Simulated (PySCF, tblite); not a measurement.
# Si2H6: changes of charge

Wanted: changes of charge for Si2H6 (`[SiH3][SiH3]`).

Programs: tblite 0.8.0 and PySCF 2.14.0, with routines of our own; each step states its level. All values are computed. Atoms count from 0.

**What was measured.**

From NIST CCCBDB values in ase.data.cccbdb_ip, for the gas of H6Si2: ionisation energy 9.74 eV (adiabatic).

The runs below are set against these values where they give the same quantity.

### Step 1. The system as given

8 atoms, charge 0, multiplicity 1; geometry from: start built from the parent or by distance geometry.

### Step 2. Relaxing the molecule with GFN2-xTB

What the job is given:

```
{"job": {"kind": "relax", "xc": "GFN2-xTB", "basis": "xTB"}, "charge": 0, "multiplicity": 1}
Si    -1.106000     0.105900    -0.001400
Si     1.105600    -0.059300    -0.018100
H     -1.650500    -0.750300    -1.071000
H     -1.411300     1.536900    -0.266400
H     -1.702800    -0.377800     1.279300
H      1.348500    -1.439900     0.501800
H      1.742700     0.929600     0.863500
H      1.692000     0.073600    -1.337000
```

Run with:

```sh
OMP_NUM_THREADS=1 python redox_run.py task.json out
```

This one command runs all jobs of the session in turn.

Standard output:

```text
step      E/eV     max force
  0    -176.68582    1.406
  1    -176.73649    0.559
  2    -176.75783    0.405
  3    -176.76913    0.438
  4    -176.80067    0.670
  5    -176.83498    0.720
  6    -176.85670    0.377
  7    -176.86139    0.125
  8    -176.86256    0.075
  9    -176.86288    0.071
 10    -176.86337    0.072
 11    -176.86379    0.056
 12    -176.86412    0.053
 13    -176.86428    0.034
 14    -176.86434    0.020
 15    -176.86437    0.019
 16    -176.86441    0.032
 17    -176.86448    0.038
 18    -176.86456    0.031
 19    -176.86464    0.021
 20    -176.86468    0.017
 21    -176.86470    0.022
 22    -176.86473    0.021
 23    -176.86475    0.011
 24    -176.86477    0.012
 25    -176.86478    0.010
 26    -176.86479    0.014
 27    -176.86480    0.012
 28    -176.86481    0.006
```

Step by step:

```
step  energy from step 0 (eV)  largest force (eV/Å)
   0                   0.0000                1.4064
   1                  -0.0507                0.5595
   2                  -0.0720                0.4049
   3                  -0.0833                0.4377
   4                  -0.1148                0.6696
   5                  -0.1492                0.7197
   6                  -0.1709                0.3765
   7                  -0.1756                0.1246
   8                  -0.1767                0.0753
   9                  -0.1771                0.0714
  10                  -0.1775                0.0724
  11                  -0.1780                0.0558
  12                  -0.1783                0.0525
  13                  -0.1785                0.0342
  14                  -0.1785                0.0202
  15                  -0.1786                0.0193
  16                  -0.1786                0.0315
  17                  -0.1787                0.0380
  18                  -0.1787                0.0307
  19                  -0.1788                0.0206
  20                  -0.1789                0.0169
  21                  -0.1789                0.0216
  22                  -0.1789                0.0205
  23                  -0.1789                0.0110
  24                  -0.1789                0.0119
  25                  -0.1790                0.0100
  26                  -0.1790                0.0141
  27                  -0.1790                0.0121
  28                  -0.1790                0.0058
```

Distances of close pairs at the start and the end, largest changes first:

```
   bond  before (Å)  after (Å)  change (Å)
Si0–Si1       2.218      2.305      +0.087
 Si1–H5       1.495      1.466      -0.029
 Si0–H4       1.493      1.466      -0.028
 Si0–H3       1.487      1.466      -0.021
 Si1–H7       1.449      1.466      +0.016
 Si0–H2       1.474      1.466      -0.008
 Si1–H6       1.470      1.466      -0.004
```

The end geometry stands in the next job.

### Step 3. Infrared spectrum with GFN2-xTB

What the job is given:

```
{"job": {"kind": "ir", "xc": "GFN2-xTB", "basis": "xTB"}, "charge": 0, "multiplicity": 1}
Si    -1.144536     0.117815    -0.023585
Si     1.148619    -0.112420     0.011199
H     -1.772288    -0.686220    -1.076529
H     -1.568226     1.502080    -0.255229
H     -1.766400    -0.296402     1.237539
H      1.574149    -1.427245     0.500868
H      1.799692     0.877514     0.874389
H      1.747106     0.043703    -1.317782
```

Standard output:

```text
mode    cm-1     km/mol
  1      36.6      0.00
  2     390.7     61.69
  3     390.8     61.64
  4     479.4      0.00
  5     494.4      0.03
  6     494.7      0.03
  7     747.8   1228.84
  8     819.1     33.91
  9     819.6     72.86
 10     823.4    204.65
 11     823.9    244.68
 12     830.6      0.02
 13    2219.8      0.11
 14    2221.0      1.26
 15    2226.6      0.19
 16    2237.9    822.29
 17    2239.1    818.09
 18    2243.2    176.30
ZPE 122.847  H(298)-E 139.726  G(298)-E 56.156 kJ/mol  S 280.30 J/(mol K)
```

The strongest bands and the atoms that carry them (share of the mass-weighted mode):

```
cm⁻¹  km/mol                               atoms
 391    61.7  H5 25 %, H4 23 %, H3 22 %, H7 19 %
 748  1228.8  H2 15 %, H4 15 %, H6 15 %, H5 15 %
 820    72.9  H6 26 %, H3 22 %, H4 22 %, H5 17 %
 823   204.7  H7 29 %, H2 25 %, H5 15 %, H3 10 %
 824   244.7  H3 24 %, H5 22 %, H6 22 %, H4 18 %
2238   822.3           H3 38 %, H5 32 %, H6 14 %
2239   818.1  H2 27 %, H7 23 %, H6 22 %, H4 19 %
2243   176.3  H4 25 %, H7 25 %, H6 15 %, H2 13 %
```

### Step 4. Relaxing the molecule at PBE0-D3(BJ)/ma-def2-SVP

The job, as its differences from that of step 3:

```diff
@@ -1,2 +1,2 @@
-{"job": {"kind": "ir", "xc": "GFN2-xTB", "basis": "xTB"}, "charge": 0, "multiplicity": 1}
+{"job": {"xc": "PBE0", "basis": "ma-def2-SVP", "d3": "d3bj", "grid": 1, "kind": "geom"}, "charge": 0, "multiplicity": 1}
 Si    -1.144536     0.117815    -0.023585
```

Standard output:

```text
step   0  E = -582.13649830  max force = 0.011717
step   1  E = -582.13977908  max force = 0.000530
step   2  E = -582.13981772  max force = 0.000171
step   3  E = -582.13985670  max force = 0.000300
step   4  E = -582.13988708  max force = 0.000347
step   5  E = -582.13989289  max force = 0.000127
optimisation converged
```

Run time: 5.8 s. Hardware: 1 thread of Arm Neoverse V2, shared host.

Relaxation path:

```
step  energy from step 0 (eV)  largest force component (eV/Å)
   0                   0.0000                          0.6025
   1                  -0.0893                          0.0273
   2                  -0.0903                          0.0088
   3                  -0.0914                          0.0154
   4                  -0.0922                          0.0178
   5                  -0.0924                          0.0065
```

Distances of close pairs at the start and the end, largest changes first:

```
   bond  before (Å)  after (Å)  change (Å)
Si0–Si1       2.305      2.345      +0.040
 Si0–H4       1.466      1.495      +0.029
 Si1–H7       1.466      1.495      +0.029
 Si1–H6       1.466      1.495      +0.029
 Si0–H2       1.466      1.495      +0.029
 Si0–H3       1.466      1.495      +0.029
 Si1–H5       1.466      1.495      +0.029
```

The final coordinates are the input of the step that follows.

```
                         at the end point                 value
  point group (found at 0.08 Å tolerance)                   D3d
rotational constants (GHz, main isotopes)  42.475, 5.046, 5.046
                        dipole moment (D)                  0.00
```

### Step 5. Harmonic vibrations (Si2H6): PBE0-D3(BJ)/ma-def2-SVP

What the job is given:

```
{"job": {"xc": "PBE0", "basis": "ma-def2-SVP", "d3": "d3bj", "grid": 2, "kind": "hessian"}, "charge": 0, "multiplicity": 1}
Si    -1.165499     0.105121    -0.037385
Si     1.170014    -0.101011     0.024919
H     -1.743184    -0.846052    -1.035614
H     -1.550350     1.497167    -0.423135
H     -1.747097    -0.198215     1.305980
H      1.556534    -1.495014     0.401840
H      1.745113     0.844233     1.030254
H      1.752712     0.212340    -1.315670
```

Standard output:

```text
coarse grid: 6968 points
cycle   1  E = -582.0659316122  dE = -3.297e-01  |g| = 9.241e-02  |ddm| = 2.297e+00
cycle   2  E = -582.0681555433  dE = -2.224e-03  |g| = 3.263e-02  |ddm| = 1.607e-01
cycle   3  E = -582.0685121757  dE = -3.566e-04  |g| = 1.301e-02  |ddm| = 6.538e-02
cycle   4  E = -582.0685806891  dE = -6.851e-05  |g| = 5.844e-04  |ddm| = 1.860e-02
cycle   5  E = -582.0685808857  dE = -1.966e-07  |g| = 9.752e-05  |ddm| = 1.746e-03
final grid: 56088 points
cycle   6  E = -582.1398769329  dE = -2.581e-06  |g| = 2.744e-04  |ddm| = 1.013e-02
cycle   7  E = -582.1398769594  dE = -2.647e-08  |g| = 1.293e-04  |ddm| = 9.562e-04
cycle   8  E = -582.1398769662  dE = -6.784e-09  |g| = 3.811e-05  |ddm| = 2.256e-04
cycle   9  E = -582.1398769667  dE = -5.917e-10  |g| = 3.727e-06  |ddm| = 7.216e-05
cycle  10  E = -582.1398769668  dE = -4.661e-12  |g| = 5.164e-07  |ddm| = 8.271e-06
converged SCF energy = -582.1398769668

mode    cm-1
  1     124.1
  2     365.8
  3     365.8
  4     434.9
  5     624.5
  6     624.5
  7     832.3
  8     901.7
  9     928.2
 10     928.3
 11     941.6
 12     941.6
 13    2218.4
 14    2225.9
 15    2228.7
 16    2228.9
 17    2238.0
 18    2238.3
ZPE 127.949  H(298)-E 143.805  G(298)-E 62.016 kJ/mol  S 274.32 J/(mol K)
```

It took 27 s on 1 thread of Arm Neoverse V2, shared host; peak memory 1.1 GiB.

Zero-point energy 127.95 kJ/mol (xTB gave 122.85).

### Step 6. Single point (Si2H6): PBE0-D3(BJ)/ma-def2-TZVP

Geometry: PBE0-D3(BJ)/ma-def2-SVP.

The job, as its differences from that of step 5:

```diff
@@ -1,2 +1,2 @@
-{"job": {"xc": "PBE0", "basis": "ma-def2-SVP", "d3": "d3bj", "grid": 2, "kind": "hessian"}, "charge": 0, "multiplicity": 1}
+{"job": {"kind": "sp", "xc": "PBE0", "basis": "ma-def2-TZVP", "d3": "d3bj", "grid": 2}, "charge": 0, "multiplicity": 1}
 Si    -1.165499     0.105121    -0.037385
```

Standard output:

```text
coarse grid: 6968 points
cycle   1  E = -582.3408296702  dE = -3.366e-01  |g| = 1.272e-01  |ddm| = 1.847e+00
cycle   2  E = -582.3433924003  dE = -2.563e-03  |g| = 5.138e-02  |ddm| = 1.200e-01
cycle   3  E = -582.3436833090  dE = -2.909e-04  |g| = 1.101e-02  |ddm| = 3.488e-02
cycle   4  E = -582.3437150253  dE = -3.172e-05  |g| = 3.399e-03  |ddm| = 1.344e-02
cycle   5  E = -582.3437198631  dE = -4.838e-06  |g| = 1.677e-04  |ddm| = 4.165e-03
final grid: 56088 points
cycle   6  E = -582.3427478496  dE = -5.085e-06  |g| = 8.033e-04  |ddm| = 7.038e-03
cycle   7  E = -582.3427479069  dE = -5.730e-08  |g| = 5.186e-04  |ddm| = 9.795e-04
cycle   8  E = -582.3427479484  dE = -4.143e-08  |g| = 4.208e-05  |ddm| = 4.167e-04
cycle   9  E = -582.3427479489  dE = -5.916e-10  |g| = 2.147e-05  |ddm| = 6.273e-05
converged SCF energy = -582.3427479489
```

It took 1.2 s on 1 thread of Arm Neoverse V2, shared host.

### Step 7. Single point (Si₂H₆+ (doublet)): PBE0-D3(BJ)/ma-def2-TZVP

Geometry: PBE0-D3(BJ)/ma-def2-SVP, that of another charge or spin state.

The job, as its differences from that of step 6:

```diff
@@ -1,2 +1,2 @@
-{"job": {"kind": "sp", "xc": "PBE0", "basis": "ma-def2-TZVP", "d3": "d3bj", "grid": 2}, "charge": 0, "multiplicity": 1}
+{"job": {"kind": "sp", "xc": "PBE0", "basis": "ma-def2-TZVP", "d3": "d3bj", "grid": 2}, "charge": 1, "multiplicity": 2}
 Si    -1.165499     0.105121    -0.037385
```

Standard output:

```text
final grid: 56088 points
cycle   1  E = -581.9355606860  dE = -1.290e-02  |g| = 1.770e-01  |ddm| = 4.388e-01
cycle   2  E = -581.9392959489  dE = -3.735e-03  |g| = 1.655e-01  |ddm| = 3.320e-01
cycle   3  E = -581.9576731143  dE = -1.838e-02  |g| = 4.131e-03  |ddm| = 1.499e-01
cycle   4  E = -581.9576904184  dE = -1.730e-05  |g| = 1.216e-03  |ddm| = 6.680e-03
cycle   5  E = -581.9576920585  dE = -1.640e-06  |g| = 3.997e-04  |ddm| = 1.775e-03
cycle   6  E = -581.9576921848  dE = -1.262e-07  |g| = 9.372e-05  |ddm| = 4.269e-04
cycle   7  E = -581.9576921990  dE = -1.426e-08  |g| = 2.491e-05  |ddm| = 1.912e-04
cycle   8  E = -581.9576922007  dE = -1.654e-09  |g| = 5.093e-06  |ddm| = 7.743e-05
converged SCF energy = -581.9576922007
```

Wall time 2.5 s (1 thread of Arm Neoverse V2, shared host).

### Step 8. Relaxing the molecule with GFN2-xTB

This step treats Si2H6+ (doublet), labelled `[SiH3+].[SiH3]` (the label fixes atoms and charge, not where charge and spin sit).

What the job is given:

```
{"job": {"kind": "relax", "xc": "GFN2-xTB", "basis": "xTB"}, "charge": 1, "multiplicity": 2}
Si    -1.149300     0.099000    -0.042700
Si     1.159300    -0.092400     0.001900
H     -1.725700    -0.853700    -1.032400
H     -1.552800     1.511800    -0.443700
H     -1.750300    -0.202100     1.317300
H      1.545500    -1.496700     0.393100
H      1.745500     0.850100     1.019200
H      1.764200     0.221400    -1.310600
```

Standard output:

```text
step      E/eV     max force
  0    -163.88612    3.000
  1    -164.12081    1.908
  2    -164.31240    0.578
  3    -164.34719    0.449
  4    -164.38889    0.364
  5    -164.40547    0.223
  6    -164.40805    0.112
  7    -164.40901    0.054
  8    -164.40921    0.037
  9    -164.40935    0.039
 10    -164.40980    0.049
 11    -164.41049    0.059
 12    -164.41139    0.078
 13    -164.41196    0.058
 14    -164.41215    0.034
 15    -164.41222    0.034
 16    -164.41234    0.027
 17    -164.41247    0.023
 18    -164.41256    0.017
 19    -164.41259    0.012
 20    -164.41260    0.010
```

Relaxation path:

```
step  energy from step 0 (eV)  largest force (eV/Å)
   0                   0.0000                3.0004
   1                  -0.2347                1.9078
   2                  -0.4263                0.5778
   3                  -0.4611                0.4487
   4                  -0.5028                0.3637
   5                  -0.5194                0.2227
   6                  -0.5219                0.1116
   7                  -0.5229                0.0536
   8                  -0.5231                0.0367
   9                  -0.5232                0.0385
  10                  -0.5237                0.0491
  11                  -0.5244                0.0588
  12                  -0.5253                0.0781
  13                  -0.5258                0.0582
  14                  -0.5260                0.0344
  15                  -0.5261                0.0344
  16                  -0.5262                0.0268
  17                  -0.5264                0.0230
  18                  -0.5264                0.0175
  19                  -0.5265                0.0117
  20                  -0.5265                0.0097
```

Close pairs (by a distance rule), those that changed most:

```
   bond  before (Å)  after (Å)  change (Å)
Si0–Si1       2.317      2.684      +0.367
 Si0–H3       1.523      1.457      -0.067
 Si0–H4       1.517      1.457      -0.060
 Si1–H5       1.508      1.457      -0.051
 Si1–H6       1.506      1.457      -0.049
 Si0–H2       1.490      1.457      -0.033
 Si1–H7       1.479      1.457      -0.022
```

The final coordinates are the input of the step that follows.

### Step 9. Vibrational analysis with GFN2-xTB

What the job is given:

```
{"job": {"kind": "ir", "xc": "GFN2-xTB", "basis": "xTB"}, "charge": 1, "multiplicity": 2}
Si    -1.333145     0.120348    -0.047671
Si     1.340400    -0.109833     0.021910
H     -1.653680    -0.881317    -1.055525
H     -1.467131     1.516855    -0.439108
H     -1.663206    -0.204614     1.333318
H      1.468462    -1.511490     0.397175
H      1.665504     0.875047     1.044857
H      1.679153     0.232397    -1.352898
```

Standard output:

```text
mode    cm-1     km/mol
  1      53.5      0.00
  2     166.2      0.00
  3     284.1      0.04
  4     286.4      0.02
  5     292.1      4.74
  6     294.6      4.84
  7     657.0    517.67
  8     696.1      7.34
  9     698.2      2.37
 10     700.7    291.42
 11     702.8    299.64
 12     711.1      0.09
 13    2315.6      6.02
 14    2329.3      0.03
 15    2342.6      0.32
 16    2342.8      0.79
 17    2357.5    361.65
 18    2357.8    361.09
ZPE 117.165  H(298)-E 137.241  G(298)-E 45.381 kJ/mol  S 308.10 J/(mol K)
```

The strongest bands and the atoms that carry them (share of the mass-weighted mode):

```
cm⁻¹  km/mol                               atoms
 295     4.8  H2 36 %, H6 27 %, H5 15 %, H3 13 %
 657   517.7  H2 15 %, H4 15 %, H3 15 %, H5 15 %
 696     7.3           H2 40 %, H6 21 %, H3 12 %
 701   291.4           H6 40 %, H2 21 %, H5 17 %
 703   299.6  H4 28 %, H7 24 %, H3 23 %, H5 18 %
2316     6.0  H6 18 %, H7 18 %, H5 17 %, H2 17 %
2358   361.6  H2 25 %, H4 25 %, H6 23 %, H7 22 %
2358   361.1                    H3 35 %, H5 29 %
```

### Step 10. Relaxing the molecule at PBE0-D3(BJ)/ma-def2-SVP

This step treats Si2H6+ (doublet), labelled `[SiH3+].[SiH3]` (the label fixes atoms and charge, not where charge and spin sit).

What the job is given:

```
{"job": {"xc": "PBE0", "basis": "ma-def2-SVP", "d3": "d3bj", "grid": 1, "kind": "geom"}, "charge": 1, "multiplicity": 2}
Si    -1.165499     0.105121    -0.037385
Si     1.170014    -0.101011     0.024919
H     -1.743184    -0.846052    -1.035614
H     -1.550350     1.497167    -0.423135
H     -1.747097    -0.198215     1.305980
H      1.556534    -1.495014     0.401840
H      1.745113     0.844233     1.030254
H      1.752712     0.212340    -1.315670
```

Standard output:

```text
step   0  E = -581.75166622  max force = 0.072676
step   1  E = -581.77926175  max force = 0.026947
step   2  E = -581.78428152  max force = 0.002626
step   3  E = -581.78476555  max force = 0.002962
step   4  E = -581.78553829  max force = 0.000432
step   5  E = -581.78554618  max force = 0.001428
step   6  E = -581.78555773  max force = 0.000305
optimisation converged
```

It took 10 s on 1 thread of Arm Neoverse V2, shared host.

The steps of the relaxation:

```
step  energy from step 0 (eV)  largest force component (eV/Å)
   0                   0.0000                          3.7372
   1                  -0.7509                          1.3857
   2                  -0.8875                          0.1350
   3                  -0.9007                          0.1523
   4                  -0.9217                          0.0222
   5                  -0.9219                          0.0734
   6                  -0.9222                          0.0157
```

Distances of close pairs at the start and the end, largest changes first:

```
   bond  before (Å)  after (Å)  change (Å)
Si0–Si1       2.345      2.687      +0.342
 Si1–H7       1.495      1.482      -0.012
 Si0–H4       1.495      1.483      -0.012
 Si1–H5       1.495      1.483      -0.012
 Si0–H3       1.495      1.483      -0.012
 Si1–H6       1.495      1.483      -0.012
 Si0–H2       1.495      1.484      -0.011
```

The end geometry stands in the next job.

```
                         at the end point                 value
  point group (found at 0.08 Å tolerance)                   D3d
rotational constants (GHz, main isotopes)  38.677, 4.147, 4.147
                                     ⟨S²⟩                 0.753
```

### Step 11. Harmonic vibrations (Si2H6+ (doublet), [SiH3+].[SiH3]): PBE0-D3(BJ)/ma-def2-SVP

What the job is given:

```
{"job": {"xc": "PBE0", "basis": "ma-def2-SVP", "d3": "d3bj", "grid": 2, "kind": "hessian"}, "charge": 1, "multiplicity": 2}
Si    -1.334115     0.125203    -0.041410
Si     1.340726    -0.120970     0.029286
H     -1.603517    -0.894581    -1.084996
H     -1.390114     1.556301    -0.427002
H     -1.599302    -0.231094     1.373245
H      1.396353    -1.551354     0.416036
H      1.606025     0.900412     1.071831
H      1.602706     0.234791    -1.385811
```

Standard output:

```text
coarse grid: 6968 points
cycle   1  E = -581.6881089863  dE = -4.840e-02  |g| = 1.723e-01  |ddm| = 1.634e+00
cycle   2  E = -581.7051219428  dE = -1.701e-02  |g| = 1.083e-01  |ddm| = 4.422e-01
cycle   3  E = -581.7141288189  dE = -9.007e-03  |g| = 9.144e-03  |ddm| = 1.831e-01
cycle   4  E = -581.7142141531  dE = -8.533e-05  |g| = 2.726e-03  |ddm| = 1.693e-02
cycle   5  E = -581.7142227173  dE = -8.564e-06  |g| = 5.671e-04  |ddm| = 4.889e-03
final grid: 56088 points
cycle   6  E = -581.7855484136  dE = -2.801e-06  |g| = 2.315e-04  |ddm| = 7.300e-03
cycle   7  E = -581.7855484724  dE = -5.876e-08  |g| = 1.218e-04  |ddm| = 6.647e-04
cycle   8  E = -581.7855484862  dE = -1.381e-08  |g| = 3.210e-05  |ddm| = 2.046e-04
cycle   9  E = -581.7855484882  dE = -1.972e-09  |g| = 8.229e-06  |ddm| = 8.205e-05
cycle  10  E = -581.7855484883  dE = -1.394e-10  |g| = 2.507e-06  |ddm| = 2.635e-05
cycle  11  E = -581.7855484883  dE = -8.868e-12  |g| = 3.523e-07  |ddm| = 6.700e-06
converged SCF energy = -581.7855484883

mode    cm-1
  1     124.0
  2     213.8
  3     243.7
  4     248.0
  5     306.0
  6     311.1
  7     713.6
  8     779.4
  9     893.9
 10     894.7
 11     905.1
 12     906.0
 13    2252.5
 14    2254.9
 15    2309.0
 16    2311.8
 17    2316.0
 18    2318.7
ZPE 121.435  H(298)-E 140.388  G(298)-E 50.419 kJ/mol  S 301.76 J/(mol K)
```

It took 53 s on 1 thread of Arm Neoverse V2, shared host; peak memory 1.1 GiB.

Zero-point energy 121.44 kJ/mol (xTB gave 117.17).

### Step 12. Single point (Si2H6): PBE0-D3(BJ)/ma-def2-TZVP

Geometry: PBE0-D3(BJ)/ma-def2-SVP, that of another charge or spin state.

The job, as its differences from that of step 11:

```diff
@@ -1,2 +1,2 @@
-{"job": {"xc": "PBE0", "basis": "ma-def2-SVP", "d3": "d3bj", "grid": 2, "kind": "hessian"}, "charge": 1, "multiplicity": 2}
+{"job": {"kind": "sp", "xc": "PBE0", "basis": "ma-def2-TZVP", "d3": "d3bj", "grid": 2}, "charge": 0, "multiplicity": 1}
 Si    -1.334115     0.125203    -0.041410
```

Standard output:

```text
coarse grid: 6968 points
cycle   1  E = -582.3010502783  dE = -3.928e-01  |g| = 1.397e-01  |ddm| = 1.859e+00
cycle   2  E = -582.3041052636  dE = -3.055e-03  |g| = 6.763e-02  |ddm| = 1.607e-01
cycle   3  E = -582.3051964414  dE = -1.091e-03  |g| = 1.263e-02  |ddm| = 5.515e-02
cycle   4  E = -582.3052541285  dE = -5.769e-05  |g| = 4.121e-03  |ddm| = 1.420e-02
cycle   5  E = -582.3052585269  dE = -4.398e-06  |g| = 3.640e-04  |ddm| = 3.598e-03
final grid: 56088 points
cycle   6  E = -582.3041036124  dE = -5.510e-06  |g| = 5.326e-04  |ddm| = 7.673e-03
cycle   7  E = -582.3041036533  dE = -4.083e-08  |g| = 2.104e-04  |ddm| = 7.499e-04
cycle   8  E = -582.3041036620  dE = -8.748e-09  |g| = 6.439e-05  |ddm| = 2.248e-04
converged SCF energy = -582.3041036620
```

It took 1.1 s on 1 thread of Arm Neoverse V2, shared host.

(Part 1 of 4 ends here.)
